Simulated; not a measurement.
# C₃H₄O: geometry at several levels, part 2 of 2

Wanted for C₃H₄O: geometry at several levels.

Gaussian bases.

## (5) Relaxation, LDA/def2-SVP

The input, input.yaml:

```yaml
crystal:
  periodic: [false, false, false]
  atoms:
    - { symbol: C, position_ang: [-1.79500853, -0.36960717, -0.04672632] }
    - { symbol: C, position_ang: [-0.58872775, 0.46863252, 0.30985172] }
    - { symbol: C, position_ang: [0.66415238, 0.14204501, 0.02072173] }
    - { symbol: O, position_ang: [1.77736648, -0.14800134, -0.2361158] }
    - { symbol: H, position_ang: [-1.50631767, -1.29359398, -0.58394607] }
    - { symbol: H, position_ang: [-2.4966132, 0.19095798, -0.70060872] }
    - { symbol: H, position_ang: [-2.35771086, -0.67381514, 0.86146888] }
    - { symbol: H, position_ang: [-0.71342085, 1.42382213, 0.84691458] }
basis:
  gaussian: { orbitals: def2-SVP }
hamiltonian:
  xc: lda
relax:
  f_tol: 0.002
  max_steps: 150
```

Launch:

```
> dft run input.yaml --threads 2 --pin off --max-ram 5120MiB --backend cpu --events-out ev --progress --plain --runs-dir out
```

Log, shortened:

```text
Warning: RAYON_NUM_THREADS=2 ignored (pool sized by the plan → 2); use --threads N
[...]
Functional definition: SPW92
[...]
849 factors; their error is unknown
[...]
mean field -5174.04115960 eV, -190.1425055243 hartree, gradient 6.2e-5 eV, S^2 0.000000; 0 other end points of the search recorded, 0 dependent functions left out
[...]
reference -5174.04118379 eV, -190.1425064132 hartree; 15, 15 occupied and 61, 61 virtual orbitals, 849 factors
relax step   1: F+E_penalty+E_count = -5174.04115960 eV  Δ(F+E_penalty+E_count) = +0.000e0 eV  max|allowed force component| = 7.515e-1 eV/Å  Δτ_max = 0.0000 Å  (27 SCF iters, accepted)
[...]
relax step   6: F+E_penalty+E_count = -5174.05101499 eV  Δ(F+E_penalty+E_count) = -1.255e-5 eV  max|allowed force component| = 4.702e-3 eV/Å  Δτ_max = 0.0011 Å  (24 SCF iters, accepted)
[...]
reference -5174.05103955 eV, -190.1428686059 hartree; 15, 15 occupied and 61, 61 virtual orbitals, 849 factors
Total energy: -5174.05103955 eV, -190.1428686059 hartree
Atom 0 at    -1.787308    -0.365434    -0.045142 Å, force    -0.000500    -0.000108     0.000083 eV/Å
Atom 1 at    -0.590982     0.459337     0.305471 Å, force     0.000238    -0.000079    -0.000278 eV/Å
Atom 2 at     0.655281     0.138987     0.019346 Å, force     0.000078     0.000246     0.000046 eV/Å
Atom 3 at     1.764106    -0.140791    -0.232345 Å, force    -0.000392    -0.000023     0.000102 eV/Å
Atom 4 at    -1.503329    -1.293237    -0.582551 Å, force     0.000080     0.000043     0.000006 eV/Å
Atom 5 at    -2.490696     0.193967    -0.701227 Å, force     0.000134    -0.000270     0.000213 eV/Å
Atom 6 at    -2.353471    -0.670103     0.863028 Å, force     0.000072     0.000116    -0.000333 eV/Å
Atom 7 at    -0.709882     1.417714     0.844978 Å, force     0.000291     0.000074     0.000160 eV/Å
Dipole moment:    -0.344287     0.054803     0.060406 e Å
```

Run time: 5.2 s. Hardware: 2 threads of Intel Xeon Platinum 8259CL at 2.50GHz (Skylake/Cascade Lake), shared host; peak memory 0.15 GiB.

Relaxation path:

| step | energy from step 1 (eV) | largest force component (eV/Å) |
| --- | --- | --- |
| 1 | 0.0000 | 0.7515 |
| 2 | -0.0090 | 0.1692 |
| 3 | -0.0097 | 0.0382 |
| 4 | -0.0098 | 0.0134 |
| 5 | -0.0098 | 0.0129 |
| 6 | -0.0099 | 0.0047 |
| 7 | -0.0099 | 0.0005 |

Step 1 is the start.

Before: Bond lengths: C1–C2 1.512 Å, C2–C3 1.327 Å, C3–O4 1.179 Å, C1–H5 1.107 Å, C1–H6 1.111 Å, C1–H7 1.111 Å, C2–H8 1.103 Å. Angles: C1–C2–C3 124.5°, C1–C2–H8 120.3°, C3–C2–H8 115.2°, C2–C1–H5 111.7°, C2–C1–H6 111.3°, C2–C1–H7 111.3°, H5–C1–H6 107.5°, H5–C1–H7 107.5°, H6–C1–H7 107.4°, C2–C3–O4 180.0°.

After: Bond lengths: C1–C2 1.495 Å, C2–C3 1.318 Å, C3–O4 1.171 Å, C1–H5 1.109 Å, C1–H6 1.113 Å, C1–H7 1.113 Å, C2–H8 1.106 Å. Angles: C1–C2–C3 124.9°, C1–C2–H8 120.4°, C3–C2–H8 114.7°, C2–C1–H5 111.7°, C2–C1–H6 111.5°, C2–C1–H7 111.5°, H5–C1–H6 107.3°, H5–C1–H7 107.3°, H6–C1–H7 107.3°, C2–C3–O4 179.7°.

## (6) Relaxation, PBE-D4/def2-SVP

Changes to input.yaml since step 5:

```diff
@@ -14,3 +14,4 @@
 hamiltonian:
-  xc: lda
+  xc: pbe
+  dispersion: d4
 relax:
```

Launch:

```
> dft run input.yaml --threads 2 --pin off --max-ram 5120MiB --backend cpu --events-out ev --progress --plain --runs-dir out
```

Log, shortened:

```text
Warning: RAYON_NUM_THREADS=2 ignored (pool sized by the plan → 2); use --threads N
[...]
[... 1 set-up line as earlier in the session ...]
[...]
849 factors; their error is unknown
[...]
mean field -5212.13051540 eV, -191.5422635319 hartree, gradient 6.4e-5 eV, S^2 0.000000; 0 other end points of the search recorded, 0 dependent functions left out
[...]
reference -5212.13054135 eV, -191.5422644855 hartree; 15, 15 occupied and 61, 61 virtual orbitals, 849 factors
relax step   1: F+E_penalty+E_count = -5212.23947824 eV  Δ(F+E_penalty+E_count) = +0.000e0 eV  max|allowed force component| = 8.359e-3 eV/Å  Δτ_max = 0.0000 Å  (26 SCF iters, accepted)
[...]
relax step   4: F+E_penalty+E_count = -5212.23949820 eV  Δ(F+E_penalty+E_count) = -1.396e-6 eV  max|allowed force component| = 3.419e-3 eV/Å  Δτ_max = 0.0010 Å  (22 SCF iters, accepted)
[...]
reference -5212.13059292 eV, -191.5422663808 hartree; 15, 15 occupied and 61, 61 virtual orbitals, 849 factors
Total energy: -5212.23952508 eV, -191.5462695637 hartree
Atom 0 at    -1.795946    -0.369754    -0.046813 Å, force     0.000457    -0.000410    -0.000010 eV/Å
Atom 1 at    -0.588367     0.466509     0.308975 Å, force    -0.000345     0.001026     0.000753 eV/Å
Atom 2 at     0.664933     0.141939     0.020201 Å, force     0.000270    -0.000786    -0.000738 eV/Å
Atom 3 at     1.779426    -0.144322    -0.235366 Å, force    -0.000030     0.000298     0.000218 eV/Å
Atom 4 at    -1.508627    -1.294594    -0.583057 Å, force    -0.000352    -0.000253     0.000003 eV/Å
Atom 5 at    -2.496532     0.191361    -0.701087 Å, force     0.000132     0.000225    -0.000065 eV/Å
Atom 6 at    -2.359013    -0.671997     0.861683 Å, force    -0.000100    -0.000111    -0.000084 eV/Å
Atom 7 at    -0.712154     1.421297     0.847023 Å, force    -0.000033     0.000012    -0.000077 eV/Å
Dipole moment:    -0.333041     0.051410     0.057596 e Å
```

Run time: 5.6 s. Hardware: 2 threads of Intel Xeon Platinum 8259CL at 2.50GHz (Skylake/Cascade Lake), shared host; peak memory 0.15 GiB.

Step by step:

| step | E - E(step 1) (eV) | largest force component (eV/Å) |
| --- | --- | --- |
| 1 | 0.0000 | 0.0084 |
| 2 | 0.0000 | 0.0057 |
| 3 | 0.0000 | 0.0041 |
| 4 | 0.0000 | 0.0034 |
| 5 | 0.0000 | 0.0010 |

Step 1 is the start.

Before: Bond lengths: C1–C2 1.512 Å, C2–C3 1.327 Å, C3–O4 1.179 Å, C1–H5 1.107 Å, C1–H6 1.111 Å, C1–H7 1.111 Å, C2–H8 1.103 Å. Angles: C1–C2–C3 124.5°, C1–C2–H8 120.3°, C3–C2–H8 115.2°, C2–C1–H5 111.7°, C2–C1–H6 111.3°, C2–C1–H7 111.3°, H5–C1–H6 107.5°, H5–C1–H7 107.5°, H6–C1–H7 107.4°, C2–C3–O4 180.0°.

After: Bond lengths: C1–C2 1.511 Å, C2–C3 1.326 Å, C3–O4 1.179 Å, C1–H5 1.107 Å, C1–H6 1.111 Å, C1–H7 1.111 Å, C2–H8 1.103 Å. Angles: C1–C2–C3 124.6°, C1–C2–H8 120.3°, C3–C2–H8 115.1°, C2–C1–H5 111.6°, C2–C1–H6 111.3°, C2–C1–H7 111.3°, H5–C1–H6 107.5°, H5–C1–H7 107.5°, H6–C1–H7 107.4°, C2–C3–O4 179.9°.

## (7) Relaxation, PBE0-D4/def2-TZVPP

Changes to input.yaml since step 6:

```diff
@@ -12,5 +12,5 @@
 basis:
-  gaussian: { orbitals: def2-SVP }
+  gaussian: { orbitals: def2-TZVPP }
 hamiltonian:
-  xc: pbe
+  xc: pbe0
   dispersion: d4
```

Launch:

```
> dft run input.yaml --threads 2 --pin off --max-ram 5120MiB --backend cpu --events-out ev --progress --plain --runs-dir out
```

Log, shortened:

```text
Warning: RAYON_NUM_THREADS=2 ignored (pool sized by the plan → 2); use --threads N
[...]
Functional definition: PBE0
[...]
927 factors; their error is unknown
[...]
mean field -5218.19546051 eV, -191.7651461539 hartree, gradient 2.7e-5 eV, S^2 0.000000; 0 other end points of the search recorded, 0 dependent functions left out
[...]
reference -5218.19548633 eV, -191.7651471026 hartree; 15, 15 occupied and 165, 165 virtual orbitals, 927 factors
relax step   1: F+E_penalty+E_count = -5218.28593975 eV  Δ(F+E_penalty+E_count) = +0.000e0 eV  max|allowed force component| = 1.759e0 eV/Å  Δτ_max = 0.0000 Å  (28 SCF iters, accepted)
[...]
relax step   6: F+E_penalty+E_count = -5218.34113518 eV  Δ(F+E_penalty+E_count) = -5.496e-6 eV  max|allowed force component| = 2.550e-3 eV/Å  Δτ_max = 0.0016 Å  (35 SCF iters, accepted)
[...]
reference -5218.24993565 eV, -191.7671480781 hartree; 15, 15 occupied and 165, 165 virtual orbitals, 927 factors
Total energy: -5218.34116101 eV, -191.7705005484 hartree
Atom 0 at    -1.785038    -0.367066    -0.046246 Å, force    -0.000081     0.000366     0.000096 eV/Å
Atom 1 at    -0.592819     0.472843     0.313020 Å, force    -0.000160    -0.000814    -0.000465 eV/Å
Atom 2 at     0.637854     0.140329     0.021598 Å, force     0.000937    -0.000157    -0.000196 eV/Å
Atom 3 at     1.729124    -0.156338    -0.237824 Å, force    -0.000567     0.000139     0.000121 eV/Å
Atom 4 at    -1.486481    -1.273260    -0.572983 Å, force     0.000802     0.000194     0.000177 eV/Å
Atom 5 at    -2.471885     0.182063    -0.694389 Å, force    -0.000397    -0.000026     0.000328 eV/Å
Atom 6 at    -2.336609    -0.669250     0.846973 Å, force    -0.000521     0.000076    -0.000193 eV/Å
Atom 7 at    -0.710425     1.411118     0.841412 Å, force    -0.000013     0.000223     0.000133 eV/Å
Dipole moment:    -0.373762     0.060100     0.065939 e Å
```

It took 22 s on 2 threads of Intel Xeon Platinum 8259CL at 2.50GHz (Skylake/Cascade Lake), shared host; peak memory 0.35 GiB.

Step by step:

| step | E - E(step 1) (eV) | largest force component (eV/Å) |
| --- | --- | --- |
| 1 | 0.0000 | 1.7591 |
| 2 | -0.0527 | 0.1757 |
| 3 | -0.0551 | 0.0185 |
| 4 | -0.0552 | 0.0154 |
| 5 | -0.0552 | 0.0071 |
| 6 | -0.0552 | 0.0026 |
| 7 | -0.0552 | 0.0009 |

Step 1 is the start.

Before: Bond lengths: C1–C2 1.512 Å, C2–C3 1.327 Å, C3–O4 1.179 Å, C1–H5 1.107 Å, C1–H6 1.111 Å, C1–H7 1.111 Å, C2–H8 1.103 Å. Angles: C1–C2–C3 124.5°, C1–C2–H8 120.3°, C3–C2–H8 115.2°, C2–C1–H5 111.7°, C2–C1–H6 111.3°, C2–C1–H7 111.3°, H5–C1–H6 107.5°, H5–C1–H7 107.5°, H6–C1–H7 107.4°, C2–C3–O4 180.0°.

After: Bond lengths: C1–C2 1.502 Å, C2–C3 1.308 Å, C3–O4 1.160 Å, C1–H5 1.090 Å, C1–H6 1.092 Å, C1–H7 1.092 Å, C2–H8 1.083 Å. Angles: C1–C2–C3 123.5°, C1–C2–H8 121.0°, C3–C2–H8 115.5°, C2–C1–H5 111.3°, C2–C1–H6 111.1°, C2–C1–H7 111.1°, H5–C1–H6 107.7°, H5–C1–H7 107.7°, H6–C1–H7 107.9°, C2–C3–O4 179.9°.

## (8) Relaxation, MP2/def2-TZVPP

The input, input.yaml:

```yaml
crystal:
  periodic: [false, false, false]
  atoms:
    - { symbol: C, position_ang: [-1.78503805, -0.36706572, -0.04624641] }
    - { symbol: C, position_ang: [-0.59281931, 0.47284269, 0.3130201] }
    - { symbol: C, position_ang: [0.63785369, 0.14032946, 0.02159802] }
    - { symbol: O, position_ang: [1.72912448, -0.15633773, -0.23782421] }
    - { symbol: H, position_ang: [-1.48648144, -1.27326006, -0.57298336] }
    - { symbol: H, position_ang: [-2.47188458, 0.18206289, -0.69438933] }
    - { symbol: H, position_ang: [-2.33660944, -0.66924981, 0.84697333] }
    - { symbol: H, position_ang: [-0.71042534, 1.41111829, 0.84141185] }
basis:
  gaussian: { orbitals: def2-TZVPP }
correlation:
  method: mp2
relax:
  f_tol: 0.002
  max_steps: 40
```

Launch:

```
> dft run input.yaml --threads 2 --pin off --max-ram 5120MiB --backend cpu --events-out ev --progress --plain --runs-dir out
```

Log, shortened:

```text
Warning: RAYON_NUM_THREADS=2 ignored (pool sized by the plan → 2); use --threads N
[...]
[... 1 set-up line as earlier in the session ...]
[...]
1215 factors; integrals over basis functions are off by at most 2.6e-4 eV
[...]
mean field -5192.99350357 eV, -190.8389913189 hartree, gradient 1.6e-6 eV, S^2 0.000000; 0 other end points of the search recorded, 0 dependent functions left out
4 core orbitals not correlated: weight in the atoms' cores, before any rotation towards them, 1.000 or more for the frozen orbitals, at most 0.000 for the correlated occupied ones
reference -5192.99350357 eV, -190.8389913189 hartree; 11, 11 occupied and 165, 165 virtual orbitals, 1215 factors
second order -19.30494068 eV of doubles, -0.00000000 eV of singles
[...]
relax step   1: F+E_penalty+E_count = -5212.29844425 eV  Δ(F+E_penalty+E_count) = +0.000e0 eV  max|allowed force component| = 9.703e-1 eV/Å  Δτ_max = 0.0000 Å  (49 SCF iters, accepted)
[...]
second order -19.34831531 eV of doubles, -0.00000000 eV of singles
[...]
Total energy: -5212.30808115 eV, -191.5487889528 hartree
Atom 0 at    -1.787919    -0.367074    -0.046001 Å, force     0.000456     0.000055     0.000012 eV/Å
Atom 1 at    -0.600030     0.484943     0.320375 Å, force    -0.001614    -0.001523    -0.000717 eV/Å
Atom 2 at     0.635901     0.140644     0.021916 Å, force     0.000015     0.000316     0.000152 eV/Å
Atom 3 at     1.730857    -0.172629    -0.247058 Å, force    -0.000142    -0.000021     0.000011 eV/Å
Atom 4 at    -1.473467    -1.266535    -0.570309 Å, force     0.000237    -0.000259    -0.000157 eV/Å
Atom 5 at    -2.471723     0.175447    -0.696549 Å, force     0.000523     0.001053    -0.000536 eV/Å
Atom 6 at    -2.336776    -0.674489     0.842471 Å, force     0.000647     0.000143     0.001084 eV/Å
Atom 7 at    -0.713122     1.420134     0.846715 Å, force    -0.000122     0.000237     0.000152 eV/Å
Dipole moment:    -0.320260     0.050963     0.056214 e Å
Checks for a lower state left out: cluster_reference
```

Run time: 50 s. Hardware: 2 threads of Intel Xeon Platinum 8259CL at 2.50GHz (Skylake/Cascade Lake), shared host; peak memory 0.56 GiB.

The steps of the relaxation:

| step | energy from step 1 (eV) | largest force component (eV/Å) |
| --- | --- | --- |
| 1 | 0.0000 | 0.9703 |
| 2 | -0.0089 | 0.1261 |
| 3 | -0.0095 | 0.0284 |
| 4 | -0.0096 | 0.0220 |
| 5 | -0.0096 | 0.0089 |
| 6 | -0.0096 | 0.0061 |
| 7 | -0.0096 | 0.0016 |

Step 1 is the start.

Before: Bond lengths: C1–C2 1.502 Å, C2–C3 1.308 Å, C3–O4 1.160 Å, C1–H5 1.090 Å, C1–H6 1.092 Å, C1–H7 1.092 Å, C2–H8 1.083 Å. Angles: C1–C2–C3 123.5°, C1–C2–H8 121.0°, C3–C2–H8 115.5°, C2–C1–H5 111.3°, C2–C1–H6 111.1°, C2–C1–H7 111.1°, H5–C1–H6 107.7°, H5–C1–H7 107.7°, H6–C1–H7 107.9°, C2–C3–O4 179.9°.

After: Bond lengths: C1–C2 1.507 Å, C2–C3 1.317 Å, C3–O4 1.170 Å, C1–H5 1.088 Å, C1–H6 1.089 Å, C1–H7 1.089 Å, C2–H8 1.079 Å. Angles: C1–C2–C3 122.5°, C1–C2–H8 121.7°, C3–C2–H8 115.8°, C2–C1–H5 110.9°, C2–C1–H6 111.0°, C2–C1–H7 111.0°, H5–C1–H6 107.8°, H5–C1–H7 107.8°, H6–C1–H7 108.2°, C2–C3–O4 179.6°.

## (9) The levels compared

```csv
level,C1–C2 (Å),C2–C3 (Å),C3–O4 (Å),rotational constants (MHz),dipole (D),CPU time
HF/STO-3G,1.5204,1.3007,1.1850,"38890, 4469, 4110",1.05,4.8 s
HF/6-31G*,1.5115,1.3047,1.1487,"39677, 4540.2, 4178.5",1.99,11 s
LDA/def2-SVP,1.4948,1.3182,1.1709,"40261, 4419.9, 4086.9",1.70,9.3 s
PBE-D4/def2-SVP,1.5113,1.3265,1.1787,"39617, 4365.3, 4033.5",1.64,10 s
PBE0-D4/def2-TZVPP,1.5020,1.3077,1.1603,"39561, 4521.7, 4163",1.85,41 s
MP2/def2-TZVPP,1.5071,1.3172,1.1702,"38506, 4510.8, 4141.5",1.58,96 s
```

Constants are for the commonest isotopes at the equilibrium geometry; times are CPU times of the relaxations.

## (10) What came out

The summary covers parts 1 to 2.

| quantity | value |
| --- | --- |
| C1–C2 at MP2/def2-TZVPP | 1.507 Å |
| C2–C3 at MP2/def2-TZVPP | 1.317 Å |
| C3–O4 at MP2/def2-TZVPP | 1.170 Å |

In words: The C–C distance spreads over 0.026 Å, from LDA/def2-SVP (shortest) to HF/STO-3G. The geometry at MP2/def2-TZVPP gives a rotational constant C of 4141.5 MHz for the commonest isotopes; measured is 4139.25 MHz (“Discovery of CH3CHCO in TMC-1 with the QUIJOTE line survey”, 2023, arxiv:2302.08825), a miss of +0.1 %. Ground-state constants hold zero-point motion. The misses by level: HF/STO-3G -0.7 % (4.8 s); HF/6-31G* +0.9 % (11 s); LDA/def2-SVP -1.3 % (9.3 s); PBE-D4/def2-SVP -2.6 % (10 s); PBE0-D4/def2-TZVPP +0.6 % (41 s); MP2/def2-TZVPP +0.1 % (96 s). Measured dipole moment of C3H4O: 1.79 D (NIST CCCBDB Release 22 (SRD 101), experimental dipoles). This calculation gives 1.58 D (-11.7 %). That is MP2/def2-TZVPP.
